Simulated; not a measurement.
# CH2Li (doublet): wave-function methods side by side at distance C1–Li2 = 2.619 Å, 6-31G

How much of the correlation energy of CH2Li (doublet) does each wave-function method recover here?

Computed with an electronic-structure code, Gaussian basis. Level: 6-31G, core rule «outside noble gas», up to 2 orbitals frozen.

Plan: UHF; CCSD(T) on ROHF; CCSD(T) on UHF; BCCD(T) on ROHF; CISD as a restricted active space (open shells left free, so some higher excitations enter); CCSDT(Q) on ROHF; CCSDT(Q) on UHF; CCSDTQ on ROHF; CASSCF and MRCISD+Q, 3 electrons in 3 orbitals; CASSCF and NEVPT2, 3 electrons in 3 orbitals; Full CI.

51 further runs of the same task are left out: 33 for a known fault of the program, 12 that didn't finish, 6 set aside as unsound or not needed. Runs told in other sessions of the task aren't counted.

**1. The geometry**

The geometry derives from a PBE0/def2-TZVP stationary point (not a proven minimum). One bond is set to the value named and the two fragments are kept rigid.

4 atoms, charge 0, spin multiplicity 2.

Atoms are counted from 1 here; the program's logs count them from 0.

Bond lengths: C1–H3 1.100 Å, C1–H4 1.100 Å. Angles: H3–C1–H4 105.6°.

Coordinates:

```
atom   x (Å)    y (Å)    z (Å)
  C1  0.0000   0.0000   0.8030
 Li2  0.0000   0.0000  -1.8160
  H3  0.0000   0.8762   1.4681
  H4  0.0000  -0.8762   1.4681
```

In the tables R marks a restricted open-shell determinant and U an unrestricted one; 'pair' is the active space of 3 electrons in 3 orbitals; energies count from the table's Hartree-Fock row.

**2. UHF**

Input file in.yaml:

```yaml
crystal:
  periodic: [false, false, false]
  atoms:
    - {symbol: C, position_ang: [0.000000, 0.000000, 0.803040]}
    - {symbol: Li, position_ang: [0.000000, 0.000000, -1.815960]}
    - {symbol: H, position_ang: [0.000000, 0.876160, 1.468095]}
    - {symbol: H, position_ang: [0.000000, -0.876160, 1.468095]}
basis:
  gaussian: {orbitals: 6-31G}
magnetization: {spin_polarized: true, initial_magnetization: 1}
hamiltonian: {xc: hf}
output: {orbitals: {seedname: orbitals}}
```

On the command line:

```sh
dft run in.yaml --threads 1 --pin off --events-out ev --progress --plain --max-ram 2393MiB
```

Log:

```text
Functional definition: HF
  name "HF"
  cite "Fock, Z. Phys. 61, 126 (1930) doi:10.1007/BF01340294"
  parent pbe
  exchange = exact_x
  correlation = 0
317 factors; integrals over basis functions are off by at most 2.8e-4 eV
mean field evaluation 1: about -1259.7533 eV, gradient 1.3e1 eV
mean field evaluation 2: about -1259.7560 eV, gradient 1.3e1 eV
mean field evaluation 4: about -1261.1025 eV, gradient 1.2e0 eV
mean field evaluation 8: about -1261.2202 eV, gradient 2.7e-1 eV
mean field evaluation 16: about -1261.2356 eV, gradient 1.3e-5 eV
mean field evaluation 32: about -1255.9214 eV, gradient 1.9e1 eV
mean field evaluation 64: about -1261.1112 eV, gradient 8.9e-1 eV
mean field evaluation 96: about -1261.2356 eV, gradient 1.3e-3 eV
mean field -1261.23559403 eV, -46.3495531844 hartree, gradient 1.3e-5 eV, S^2 1.102278; 2 other end points of the search recorded, 0 dependent functions left out
reference -1261.23559403 eV, -46.3495531844 hartree; 6, 5 occupied and 16, 17 virtual orbitals, 317 factors
Total energy: -1261.23559403 eV, -46.3495531844 hartree
```

Run time: 0.18 s. Hardware: 1 thread of AMD EPYC 7B13, shared host.

From the report: ⟨S²⟩ of the determinant 1.102 (pure doublet: 0.75).

**3. CCSD(T) on ROHF**

Changes to in.yaml since step 2:

```diff
@@ -9,4 +9,3 @@
   gaussian: {orbitals: 6-31G}
-magnetization: {spin_polarized: true, initial_magnetization: 1}
-hamiltonian: {xc: hf}
-output: {orbitals: {seedname: orbitals}}
+magnetization: {spin_polarized: false, initial_magnetization: 1}
+correlation: {method: ccsd_t, electrons: outside_noble_gas}
```

The command is unchanged.

Log (excerpt; [...] marks lines left out):

```text
Functional definition: HF
  name "HF"
  cite "Fock, Z. Phys. 61, 126 (1930) doi:10.1007/BF01340294"
  parent pbe
[...]
317 factors; integrals over basis functions are off by at most 2.8e-4 eV
[...]
mean field -1261.02524659 eV, -46.3418230586 hartree, gradient 1.5e-6 eV, S^2 0.750000; 7 other end points of the search recorded, 0 dependent functions left out
[...]
determinant -1261.02524659 eV, -46.3418230586 hartree, with singles and doubles -1263.93130470 eV, -46.4486187243 hartree
determinant -1259.94049124 eV, -46.3019590349 hartree, with singles and doubles -1262.33180530 eV, -46.3898382056 hartree
determinant -1258.43971969 eV, -46.2468066976 hartree, with singles and doubles -1260.85148354 eV, -46.3354373842 hartree
determinant -1258.18568064 eV, -46.2374709348 hartree, with singles and doubles -1261.26827202 eV, -46.3507540784 hartree
determinant -1257.92776663 eV, -46.2279927694 hartree, with singles and doubles -1260.64309398 eV, -46.3277792091 hartree
2 core orbitals not correlated: weight in the atoms' cores, before any rotation towards them, 1.000 or more for the frozen orbitals, at most 0.000 for the correlated occupied ones
reference -1261.02524659 eV, -46.3418230586 hartree; 4, 3 occupied and 16, 17 virtual orbitals, 317 factors
second order -2.30673090 eV of doubles, -0.03759332 eV of singles
cycle   1  -2.90831029 eV  change   -2.3e-3 eV  update   3.7e-3
[...]
cycle  11  -2.91302018 eV  change   -1.8e-6 eV  update   5.3e-6
perturbative correction -0.07213399 eV, -0.0026508754 hartree
Total energy: -1264.01040077 eV, -46.4515254511 hartree
```

It took 0.79 s on 1 thread of AMD EPYC 7B13, shared host.

From the report: correlation -2.9852 eV; T1 0.047; largest double amplitude 0.06.

**4. CCSD(T) on UHF**

Changes to in.yaml since step 3:

```diff
@@ -9,3 +9,3 @@
   gaussian: {orbitals: 6-31G}
-magnetization: {spin_polarized: false, initial_magnetization: 1}
+magnetization: {spin_polarized: true, initial_magnetization: 1}
 correlation: {method: ccsd_t, electrons: outside_noble_gas}
```

Launched as before.

Log (excerpt; [...] marks lines left out):

```text
Functional definition: HF
  name "HF"
  cite "Fock, Z. Phys. 61, 126 (1930) doi:10.1007/BF01340294"
  parent pbe
[...]
317 factors; integrals over basis functions are off by at most 2.8e-4 eV
[...]
mean field -1261.23559403 eV, -46.3495531844 hartree, gradient 2.7e-6 eV, S^2 1.102282; 9 other end points of the search recorded, 0 dependent functions left out
determinant -1261.23559403 eV, -46.3495531844 hartree, with singles and doubles -1263.92709842 eV, -46.4484641464 hartree
determinant -1259.94103930 eV, -46.3019791756 hartree, with singles and doubles -1262.33187748 eV, -46.3898408581 hartree
2 core orbitals not correlated: weight in the atoms' cores, before any rotation towards them, 1.000 or more for the frozen orbitals, at most 0.000 for the correlated occupied ones
reference -1261.23559403 eV, -46.3495531844 hartree; 4, 3 occupied and 16, 17 virtual orbitals, 317 factors
second order -2.03467409 eV of doubles, -0.00000000 eV of singles
cycle   1  -2.69451778 eV  change   -3.0e-3 eV  update   5.6e-3
[...]
cycle  12  -2.70980059 eV  change   -4.7e-6 eV  update   2.4e-6
perturbative correction -0.05650652 eV, -0.0020765764 hartree
Total energy: -1264.00190114 eV, -46.4512130956 hartree
```

Wall time 0.94 s (1 thread of AMD EPYC 7B13, shared host).

From the report: ⟨S²⟩ of the determinant 1.102 (pure doublet: 0.75); correlation -2.7663 eV; T1 0.076; largest double amplitude 0.07.

**5. BCCD(T) on ROHF**

Changes to in.yaml since step 4:

```diff
@@ -9,3 +9,3 @@
   gaussian: {orbitals: 6-31G}
-magnetization: {spin_polarized: true, initial_magnetization: 1}
-correlation: {method: ccsd_t, electrons: outside_noble_gas}
+magnetization: {spin_polarized: false, initial_magnetization: 1}
+correlation: {method: bccd_t, electrons: outside_noble_gas}
```

Launched as before.

Log (excerpt; [...] marks lines left out):

```text
Functional definition: HF
  name "HF"
  cite "Fock, Z. Phys. 61, 126 (1930) doi:10.1007/BF01340294"
  parent pbe
[...]
317 factors; integrals over basis functions are off by at most 2.8e-4 eV
[...]
mean field -1261.02524659 eV, -46.3418230586 hartree, gradient 1.5e-6 eV, S^2 0.750000; 7 other end points of the search recorded, 0 dependent functions left out
[...]
determinant -1261.02524659 eV, -46.3418230586 hartree, with singles and doubles -1263.93130470 eV, -46.4486187243 hartree
determinant -1259.94049124 eV, -46.3019590349 hartree, with singles and doubles -1262.33180530 eV, -46.3898382056 hartree
determinant -1258.43971969 eV, -46.2468066976 hartree, with singles and doubles -1260.85148354 eV, -46.3354373842 hartree
determinant -1258.18568064 eV, -46.2374709348 hartree, with singles and doubles -1261.26827202 eV, -46.3507540784 hartree
determinant -1257.92776663 eV, -46.2279927694 hartree, with singles and doubles -1260.64309398 eV, -46.3277792091 hartree
2 core orbitals not correlated: weight in the atoms' cores, before any rotation towards them, 1.000 or more for the frozen orbitals, at most 0.000 for the correlated occupied ones
reference -1261.02524659 eV, -46.3418230586 hartree; 4, 3 occupied and 16, 17 virtual orbitals, 317 factors
second order -2.30673090 eV of doubles, -0.03759332 eV of singles
cycle   1  -2.89918209 eV  change    6.9e-3 eV  update   1.8e-2
[...]
cycle  14  -2.90319300 eV  change   -4.2e-6 eV  update   4.5e-6
perturbative correction -0.07711907 eV, -0.0028340737 hartree
Total energy: -1264.00555866 eV, -46.4513475070 hartree
```

Wall time 0.94 s (1 thread of AMD EPYC 7B13, shared host).

From the report: correlation -2.9803 eV; largest double amplitude 0.06.

**6. CISD as a restricted active space (open shells left free, so some higher excitations enter)**

Changes to in.yaml since step 5:

```diff
@@ -10,2 +10,2 @@
 magnetization: {spin_polarized: false, initial_magnetization: 1}
-correlation: {method: bccd_t, electrons: outside_noble_gas}
+correlation: {active_space: {ras: {orbitals: [3, 1, 16], electrons: 7, max_holes: 2, max_particles: 2}, fixed_orbitals: true}}
```

The command is unchanged.

Log:

```text
Functional definition: HF
  name "HF"
  cite "Fock, Z. Phys. 61, 126 (1930) doi:10.1007/BF01340294"
  parent pbe
  exchange = exact_x
  correlation = 0
317 factors; integrals over basis functions are off by at most 2.8e-4 eV
mean field evaluation 1: about -1259.7665 eV, gradient 1.8e1 eV
mean field evaluation 2: about -1259.7690 eV, gradient 1.8e1 eV
mean field evaluation 4: about -1259.2268 eV, gradient 1.2e1 eV
mean field evaluation 8: about -1259.9405 eV, gradient 1.3e-3 eV
mean field evaluation 16: about -1261.0019 eV, gradient 1.3e0 eV
mean field evaluation 32: about -1257.6888 eV, gradient 2.1e1 eV
mean field -1261.02524659 eV, -46.3418230586 hartree, gradient 3.0e-6 eV, S^2 0.750000; 3 other end points of the search recorded, 0 dependent functions left out
reference -1261.02524659 eV, -46.3418230586 hartree; 6, 5 occupied and 16, 17 virtual orbitals, 317 factors
state -1263.79194382 eV, -46.4434973063 hartree
Total energy: -1263.79194382 eV, -46.4434973063 hartree
```

Run time: 0.6 s. Hardware: 1 thread of AMD EPYC 7B13, shared host.

From the report: 1,949 determinants.

**7. CCSDT(Q) on ROHF**

Changes to in.yaml since step 6:

```diff
@@ -10,2 +10,2 @@
 magnetization: {spin_polarized: false, initial_magnetization: 1}
-correlation: {active_space: {ras: {orbitals: [3, 1, 16], electrons: 7, max_holes: 2, max_particles: 2}, fixed_orbitals: true}}
+correlation: {method: ccsdt_q, electrons: outside_noble_gas}
```

Launched as before.

Log (excerpt; [...] marks lines left out):

```text
Functional definition: HF
  name "HF"
  cite "Fock, Z. Phys. 61, 126 (1930) doi:10.1007/BF01340294"
  parent pbe
[...]
496 factors; integrals over basis functions are off by at most 1.7e-7 eV
[...]
mean field -1261.02523274 eV, -46.3418225495 hartree, gradient 1.3e-6 eV, S^2 0.750000; 7 other end points of the search recorded, 0 dependent functions left out
[...]
determinant -1261.02523274 eV, -46.3418225495 hartree, with singles and doubles -1263.93129356 eV, -46.4486183151 hartree
determinant -1259.94046326 eV, -46.3019580065 hartree, with singles and doubles -1262.33178546 eV, -46.3898374764 hartree
determinant -1258.43969986 eV, -46.2468059690 hartree, with singles and doubles -1260.85147091 eV, -46.3354369201 hartree
determinant -1258.18566185 eV, -46.2374702440 hartree, with singles and doubles -1261.26825637 eV, -46.3507535032 hartree
determinant -1257.92777545 eV, -46.2279930938 hartree, with singles and doubles -1260.64310052 eV, -46.3277794497 hartree
2 core orbitals not correlated: weight in the atoms' cores, before any rotation towards them, 1.000 or more for the frozen orbitals, at most 0.000 for the correlated occupied ones
reference -1261.02523274 eV, -46.3418225495 hartree; 4, 3 occupied and 16, 17 virtual orbitals, 496 factors
second order -2.30676112 eV of doubles, -0.03759294 eV of singles
cycle   1  -2.65304136 eV  change   -3.1e-1 eV  update   7.5e-2
[...]
cycle  27  -3.00048596 eV  change   -3.9e-7 eV  update   4.2e-7
perturbative correction -0.00596783 eV, -0.0002193137 hartree
Total energy: -1264.03168653 eV, -46.4523076885 hartree
```

It took 3.7 s on 1 thread of AMD EPYC 7B13, shared host.

From the report: correlation -3.0065 eV; T1 0.047; largest double amplitude 0.09.

(Part 1 of 2 ends here.)
